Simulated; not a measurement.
# CH2NaO+ (SMILES [CH2+][O][Na]): energies and forces away from the minimum, part 2 of 2

Gaussian basis. Earlier steps stand in the parts before.

### Step 4. Structure 1, width 0.02 Å

The input, pbe-tzvpp/in.yaml:

```yaml
crystal:
  periodic: [false, false, false]
  atoms:
    - {symbol: C, position_ang: [-0.612152, 0.165793, -0.276451]}
    - {symbol: O, position_ang: [0.484440, -0.147460, 0.194676]}
    - {symbol: Na, position_ang: [2.376029, -0.666361, 1.052063]}
    - {symbol: H, position_ang: [-0.837553, 1.234778, -0.508205]}
    - {symbol: H, position_ang: [-1.378454, -0.570461, -0.465684]}
basis:
  gaussian: {orbitals: def2-TZVPP}
total_charge: 1
hamiltonian: {xc: pbe, dispersion: d4}
output: {forces: true}
```

r2scan-tzvpp/in.yaml differs from pbe-tzvpp/in.yaml so:

```diff
-hamiltonian: {xc: pbe, dispersion: d4}
+hamiltonian: {xc: r2scan, dispersion: d4}
```

pbe0-tzvpp/in.yaml:

```diff
-hamiltonian: {xc: pbe, dispersion: d4}
+hamiltonian: {xc: pbe0, dispersion: d4}
```

wb97mv-tzvpp/in.yaml:

```diff
-hamiltonian: {xc: pbe, dispersion: d4}
+hamiltonian: {xc: {name: wB97M-V}}
```

ccsdt-tzvpp/in.yaml:

```diff
-hamiltonian: {xc: pbe, dispersion: d4}
+correlation: {method: ccsd_t}
```

Log of pbe-tzvpp, shortened:

```text
Functional definition: PBE
  name "PBE"
  cite "Perdew, Burke & Ernzerhof, Phys. Rev. Lett. 77, 3865 (1996) doi:10.1103/PhysRevLett.77.3865"
  parent pbe
[...]
726 factors; their error is unknown
[...]
mean field -7521.85455356 eV, -276.4230563474 hartree, gradient 3.3e-5 eV, S^2 0.000000; 0 other end points of the search recorded, 0 dependent functions left out
[...]
reference -7521.85460291 eV, -276.4230581607 hartree; 13, 13 occupied and 109, 109 virtual orbitals, 726 factors
Total energy: -7521.89769223 eV, -276.4246416641 hartree
Atom 0 at    -0.612152     0.165793    -0.276451 Å, force     1.348541     0.805303     0.470712 eV/Å
Atom 1 at     0.484440    -0.147460     0.194676 Å, force    -0.947460     0.174464    -0.402803 eV/Å
Atom 2 at     2.376029    -0.666361     1.052063 Å, force     0.157174    -0.045083     0.065088 eV/Å
Atom 3 at    -0.837553     1.234778    -0.508205 Å, force     0.027498    -0.270272     0.022563 eV/Å
Atom 4 at    -1.378454    -0.570461    -0.465684 Å, force    -0.585754    -0.664412    -0.155560 eV/Å
Dipole moment:     0.691305    -0.190483     0.320933 e Å
```

r2scan-tzvpp printed, shortened:

```text
[... 5 set-up lines as earlier in the session ...]
[...]
726 factors; their error is unknown
[...]
mean field -7526.15886880 eV, -276.5812370147 hartree, gradient 3.5e-5 eV, S^2 0.000000; 0 other end points of the search recorded, 0 dependent functions left out
[...]
reference -7526.15888415 eV, -276.5812375787 hartree; 13, 13 occupied and 109, 109 virtual orbitals, 726 factors
Total energy: -7526.16863013 eV, -276.5815957370 hartree
Atom 0 at    -0.612152     0.165793    -0.276451 Å, force     1.708527     0.713927     0.630183 eV/Å
Atom 1 at     0.484440    -0.147460     0.194676 Å, force    -1.516434     0.333874    -0.646822 eV/Å
Atom 2 at     2.376029    -0.666361     1.052063 Å, force     0.108321    -0.031682     0.043037 eV/Å
Atom 3 at    -0.837553     1.234778    -0.508205 Å, force     0.092944    -0.510723     0.079194 eV/Å
Atom 4 at    -1.378454    -0.570461    -0.465684 Å, force    -0.393358    -0.505396    -0.105593 eV/Å
Dipole moment:     0.683607    -0.188386     0.317929 e Å
```

Output in pbe0-tzvpp, shortened:

```text
[... 5 set-up lines as earlier in the session ...]
[...]
735 factors; their error is unknown
[...]
mean field -7522.32192177 eV, -276.4402318121 hartree, gradient 2.3e-5 eV, S^2 0.000000; 0 other end points of the search recorded, 0 dependent functions left out
[...]
reference -7522.32195453 eV, -276.4402330160 hartree; 13, 13 occupied and 109, 109 virtual orbitals, 735 factors
Total energy: -7522.35792407 eV, -276.4415548722 hartree
Atom 0 at    -0.612152     0.165793    -0.276451 Å, force     2.030755     0.640272     0.766822 eV/Å
Atom 1 at     0.484440    -0.147460     0.194676 Å, force    -1.863740     0.434497    -0.795770 eV/Å
Atom 2 at     2.376029    -0.666361     1.052063 Å, force     0.090614    -0.026805     0.034971 eV/Å
Atom 3 at    -0.837553     1.234778    -0.508205 Å, force     0.109028    -0.562962     0.092359 eV/Å
Atom 4 at    -1.378454    -0.570461    -0.465684 Å, force    -0.366657    -0.485002    -0.098383 eV/Å
Dipole moment:     0.668941    -0.183330     0.311423 e Å
```

Log of wb97mv-tzvpp, shortened:

```text
[... 5 set-up lines as earlier in the session ...]
  # Of w^i u^j: cxij and so on, Table III.
[...]
  gx(w, u) = 1 - cx + cx01*u + cx10*w
  gss(w, u) = css00 + css04*u^4 + css10*w + css20*w^2 + css43*w^4*u^3
  gos(w, u) = cos00 + cos10*w + (cos20 + cos21*u)*w^2 + (cos60 + cos61*u)*w^6
[...]
      + integral(e_c_pw_mod_opposite_spin*gos(b97_w_opposite, b97_u_opposite)) + vv10(b, c)
726 factors; their error is unknown
233 factors; integrals over basis functions are off by at most 2.9e-5 eV
[...]
mean field -7527.15677519 eV, -276.6179093980 hartree, gradient 5.9e-5 eV, S^2 0.000000; 0 other end points of the search recorded, 0 dependent functions left out
[...]
reference -7527.15683247 eV, -276.6179115032 hartree; 13, 13 occupied and 109, 109 virtual orbitals, 726 factors
Total energy: -7527.15683247 eV, -276.6179115032 hartree
Atom 0 at    -0.612152     0.165793    -0.276451 Å, force     1.755796     0.705811     0.651261 eV/Å
Atom 1 at     0.484440    -0.147460     0.194676 Å, force    -1.709087     0.392232    -0.729523 eV/Å
Atom 2 at     2.376029    -0.666361     1.052063 Å, force     0.093734    -0.027646     0.036404 eV/Å
Atom 3 at    -0.837553     1.234778    -0.508205 Å, force     0.141573    -0.649664     0.116786 eV/Å
Atom 4 at    -1.378454    -0.570461    -0.465684 Å, force    -0.282017    -0.420733    -0.074928 eV/Å
Dipole moment:     0.660220    -0.180927     0.307596 e Å
```

Log of ccsdt-tzvpp, shortened:

```text
[... 4 set-up lines as earlier in the session ...]
[...]
835 factors; integrals over basis functions are off by at most 9.0e-4 eV
[...]
mean field -7500.24563683 eV, -275.6289433044 hartree, gradient 2.7e-6 eV, S^2 0.000000; 0 other end points of the search recorded, 0 dependent functions left out
3 core orbitals not correlated: weight in the atoms' cores, before any rotation towards them, 1.000 or more for the frozen orbitals, at most 0.000 for the correlated occupied ones
reference -7500.24563683 eV, -275.6289433044 hartree; 10, 10 occupied and 109, 109 virtual orbitals, 835 factors
second order -14.97377121 eV of doubles, -0.00000000 eV of singles
cycle   1  -14.98535204 eV  change   -1.2e-2 eV  update   8.9e-2
[...]
cycle  10  -15.40995932 eV  change    4.5e-6 eV  update   4.5e-6
perturbative correction -0.49049788 eV, -0.0180254645 hartree
[...]
Total energy: -7516.14609403 eV, -276.2132743289 hartree
Atom 0 at    -0.612152     0.165793    -0.276451 Å, force     1.135349     0.889629     0.382663 eV/Å
Atom 1 at     0.484440    -0.147460     0.194676 Å, force    -1.077013     0.208098    -0.456794 eV/Å
Atom 2 at     2.376029    -0.666361     1.052063 Å, force     0.112968    -0.032846     0.044689 eV/Å
Atom 3 at    -0.837553     1.234778    -0.508205 Å, force     0.123268    -0.654554     0.110523 eV/Å
Atom 4 at    -1.378454    -0.570461    -0.465684 Å, force    -0.294571    -0.410327    -0.081081 eV/Å
Dipole moment:     0.693920    -0.190669     0.322346 e Å
```

They took 1.1 s (pbe-tzvpp), 2.5 s (r2scan-tzvpp), 1.4 s (pbe0-tzvpp), 6 s (wb97mv-tzvpp), 46 s (ccsdt-tzvpp) on 2 threads, shared host; peak memory 0.98 GiB.

```csv
method,RMS force component (eV/Å),RMS error against CCSD(T) (eV/Å),angle to CCSD(T) forces (°)
PBE-D4,0.559,0.164,17.0
r2SCAN-D4,0.701,0.217,13.6
PBE0-D4,0.822,0.348,17.6
wB97M-V,0.746,0.258,14.1
CCSD(T),0.540,reference,reference
```

### Step 5. Structure 2, width 0.04 Å

The input, ccsdt-tzvpp/in.yaml:

```yaml
crystal:
  periodic: [false, false, false]
  atoms:
    - {symbol: C, position_ang: [-0.616118, 0.138239, -0.301451]}
    - {symbol: O, position_ang: [0.447068, -0.113209, 0.193588]}
    - {symbol: Na, position_ang: [2.366230, -0.663621, 1.001482]}
    - {symbol: H, position_ang: [-0.851721, 1.227727, -0.534994]}
    - {symbol: H, position_ang: [-1.327320, -0.493501, -0.460798]}
basis:
  gaussian: {orbitals: def2-TZVPP}
total_charge: 1
correlation: {method: ccsd_t}
output: {forces: true}
```

The program printed, shortened:

```text
[... 4 set-up lines as earlier in the session ...]
[...]
832 factors; integrals over basis functions are off by at most 8.8e-4 eV
[...]
mean field -7499.93353473 eV, -275.6174737639 hartree, gradient 2.8e-6 eV, S^2 0.000000; 0 other end points of the search recorded, 0 dependent functions left out
3 core orbitals not correlated: weight in the atoms' cores, before any rotation towards them, 1.000 or more for the frozen orbitals, at most 0.000 for the correlated occupied ones
reference -7499.93353473 eV, -275.6174737639 hartree; 10, 10 occupied and 109, 109 virtual orbitals, 832 factors
second order -14.87234065 eV of doubles, -0.00000000 eV of singles
cycle   1  -14.92942974 eV  change   -5.7e-2 eV  update   8.3e-2
[...]
cycle  10  -15.32484196 eV  change    4.3e-6 eV  update   4.5e-6
perturbative correction -0.46842475 eV, -0.0172142920 hartree
[...]
Total energy: -7515.72680144 eV, -276.1978656104 hartree
Atom 0 at    -0.616118     0.138239    -0.301451 Å, force     2.612123     6.574117     0.403580 eV/Å
Atom 1 at     0.447068    -0.113209     0.193588 Å, force     1.494717    -0.915362     0.589087 eV/Å
Atom 2 at     2.366230    -0.663621     1.001482 Å, force     0.073988    -0.015645     0.040376 eV/Å
Atom 3 at    -0.851721     1.227727    -0.534994 Å, force     0.155818    -1.091904     0.020101 eV/Å
Atom 4 at    -1.327320    -0.493501    -0.460798 Å, force    -4.336646    -4.551207    -1.053144 eV/Å
Dipole moment:     0.727911    -0.238434     0.303156 e Å
```

It took 46 s on 2 threads, shared host; peak memory 0.97 GiB.

The other levels were run on the same coordinates; their logs were not kept, and their results stand in the tables.

```csv
method,RMS force component (eV/Å),RMS error against CCSD(T) (eV/Å),angle to CCSD(T) forces (°)
PBE-D4,2.553,0.163,3.6
r2SCAN-D4,2.519,0.229,5.2
PBE0-D4,2.549,0.353,8.0
wB97M-V,2.499,0.251,5.7
CCSD(T),2.523,reference,reference
```

### Step 6. Structure 3, width 0.02 Å

The input, ccsdt-tzvpp/in.yaml:

```yaml
crystal:
  periodic: [false, false, false]
  atoms:
    - {symbol: C, position_ang: [-0.622016, 0.166837, -0.265182]}
    - {symbol: O, position_ang: [0.461566, -0.161398, 0.185144]}
    - {symbol: Na, position_ang: [2.385253, -0.693417, 1.039581]}
    - {symbol: H, position_ang: [-0.877462, 1.203380, -0.520069]}
    - {symbol: H, position_ang: [-1.381216, -0.568552, -0.468081]}
basis:
  gaussian: {orbitals: def2-TZVPP}
total_charge: 1
correlation: {method: ccsd_t}
output: {forces: true}
```

The program printed, shortened:

```text
[... 4 set-up lines as earlier in the session ...]
[...]
835 factors; integrals over basis functions are off by at most 8.8e-4 eV
[...]
mean field -7500.29887921 eV, -275.6308999257 hartree, gradient 2.5e-6 eV, S^2 0.000000; 0 other end points of the search recorded, 0 dependent functions left out
3 core orbitals not correlated: weight in the atoms' cores, before any rotation towards them, 1.000 or more for the frozen orbitals, at most 0.000 for the correlated occupied ones
reference -7500.29887921 eV, -275.6308999257 hartree; 10, 10 occupied and 109, 109 virtual orbitals, 835 factors
second order -14.93135636 eV of doubles, -0.00000000 eV of singles
cycle   1  -14.96101554 eV  change   -3.0e-2 eV  update   8.6e-2
[...]
cycle  10  -15.37323985 eV  change    4.1e-6 eV  update   4.3e-6
perturbative correction -0.48146155 eV, -0.0176933857 hartree
[...]
Total energy: -7516.15358061 eV, -276.2135494556 hartree
Atom 0 at    -0.622016     0.166837    -0.265182 Å, force     0.134223     0.316020    -0.211675 eV/Å
Atom 1 at     0.461566    -0.161398     0.185144 Å, force     0.064247     0.167954     0.085611 eV/Å
Atom 2 at     2.385253    -0.693417     1.039581 Å, force     0.009944    -0.003721    -0.001872 eV/Å
Atom 3 at    -0.877462     1.203380    -0.520069 Å, force     0.248829     0.057807     0.161288 eV/Å
Atom 4 at    -1.381216    -0.568552    -0.468081 Å, force    -0.457242    -0.538060    -0.033351 eV/Å
Dipole moment:     0.725941    -0.195038     0.327492 e Å
```

Wall time 45 s (2 threads, shared host); peak memory 0.98 GiB.

| method | RMS force component (eV/Å) | RMS error against CCSD(T) (eV/Å) | angle to CCSD(T) forces (°) |
| --- | --- | --- | --- |
| PBE-D4 | 0.335 | 0.167 | 27.0 |
| r2SCAN-D4 | 0.329 | 0.225 | 43.1 |
| PBE0-D4 | 0.418 | 0.352 | 57.2 |
| wB97M-V | 0.333 | 0.256 | 50.2 |
| CCSD(T) | 0.230 | reference | reference |

### Step 7. Structure 4, width 0.04 Å

The input, ccsdt-tzvpp/in.yaml:

```yaml
crystal:
  periodic: [false, false, false]
  atoms:
    - {symbol: C, position_ang: [-0.673660, 0.180017, -0.209458]}
    - {symbol: O, position_ang: [0.462644, -0.139968, 0.203075]}
    - {symbol: Na, position_ang: [2.432959, -0.670239, 1.008591]}
    - {symbol: H, position_ang: [-0.825085, 1.243640, -0.457854]}
    - {symbol: H, position_ang: [-1.382430, -0.576506, -0.464451]}
basis:
  gaussian: {orbitals: def2-TZVPP}
total_charge: 1
correlation: {method: ccsd_t}
output: {forces: true}
```

The program printed, shortened:

```text
[... 4 set-up lines as earlier in the session ...]
[...]
836 factors; integrals over basis functions are off by at most 9.4e-4 eV
[...]
mean field -7500.13158704 eV, -275.6247520521 hartree, gradient 2.2e-6 eV, S^2 0.000000; 0 other end points of the search recorded, 0 dependent functions left out
3 core orbitals not correlated: weight in the atoms' cores, before any rotation towards them, 1.000 or more for the frozen orbitals, at most 0.000 for the correlated occupied ones
reference -7500.13158704 eV, -275.6247520521 hartree; 10, 10 occupied and 109, 109 virtual orbitals, 836 factors
second order -15.01897560 eV of doubles, -0.00000000 eV of singles
cycle   1  -15.00742197 eV  change    1.2e-2 eV  update   9.1e-2
[...]
cycle  11  -15.44348186 eV  change    1.0e-6 eV  update   3.1e-6
perturbative correction -0.49905536 eV, -0.0183399463 hartree
[...]
Total energy: -7516.07412427 eV, -276.2106294889 hartree
Atom 0 at    -0.673660     0.180017    -0.209458 Å, force     3.156683     0.554767    -0.004782 eV/Å
Atom 1 at     0.462644    -0.139968     0.203075 Å, force    -1.782983     0.253250    -0.275443 eV/Å
Atom 2 at     2.432959    -0.670239     1.008591 Å, force    -0.078619     0.017414    -0.034553 eV/Å
Atom 3 at    -0.825085     1.243640    -0.457854 Å, force    -0.482644    -0.337790     0.249730 eV/Å
Atom 4 at    -1.382430    -0.576506    -0.464451 Å, force    -0.812435    -0.487641     0.065048 eV/Å
Dipole moment:     0.735636    -0.197762     0.299186 e Å
```

Run time: 47 s. Hardware: 2 threads, shared host; peak memory 0.98 GiB.

| method | RMS force component (eV/Å) | RMS error against CCSD(T) (eV/Å) | angle to CCSD(T) forces (°) |
| --- | --- | --- | --- |
| PBE-D4 | 1.027 | 0.158 | 8.8 |
| r2SCAN-D4 | 1.173 | 0.206 | 5.6 |
| PBE0-D4 | 1.306 | 0.351 | 8.4 |
| wB97M-V | 1.224 | 0.266 | 7.2 |
| CCSD(T) | 0.997 | reference | reference |

### Step 8. All structures together

Energy above the minimum (kJ/mol):

```
structure  width (Å)  PBE-D4  r2SCAN-D4  PBE0-D4  wB97M-V  Hartree-Fock   MP2  CCSD  CCSD(T)
        1       0.02     1.4        2.9      3.8      3.3           7.4   1.7   2.7      1.5
        2       0.04    45.4       42.5     42.2     41.1          37.5  41.6  41.1     42.0
        3       0.02     1.6        1.7      2.0      1.6           2.3   0.6   1.1      0.8
        4       0.04     8.7       11.0     12.5     11.3          18.4   8.3  10.5      8.5
```

Miss and cost, level by level (times from a shared host):

```csv
method,mean energy error from CCSD(T) (kJ/mol),mean time a point
PBE-D4,1.1,1.1 s
r2SCAN-D4,1.3,2.4 s
PBE0-D4,1.9,1.4 s
wB97M-V,1.6,5.6 s
Hartree-Fock,5.4,part of the CCSD(T) run
MP2,0.2,part of the CCSD(T) run
CCSD,1.1,part of the CCSD(T) run
CCSD(T),0,46 s
```

The best functional, PBE-D4, misses by 1.1 kJ/mol and takes 1.1 s a point, against 46 s for CCSD(T).

### Step 9. Results

What follows sums up all 2 parts.

| quantity | value |
| --- | --- |
| energy above the minimum, CCSD(T) | 1.5, 42.0, 0.8, 8.5 kJ/mol |
| mean energy error | PBE-D4 1.1, r2SCAN-D4 1.3, PBE0-D4 1.9, wB97M-V 1.6, Hartree-Fock 5.4, MP2 0.2, CCSD 1.1 kJ/mol |
| mean RMS force error | PBE-D4 0.163, r2SCAN-D4 0.219, PBE0-D4 0.351, wB97M-V 0.258 eV/Å |
| largest T1 diagnostic | 0.015 |

In energy MP2 is nearest to CCSD(T) and Hartree-Fock farthest. For forces PBE-D4 is best, off by 15 % of the typical force, and PBE0-D4 worst (33 %); with few structures and a triple-zeta reference, gaps of a few points rank nothing.
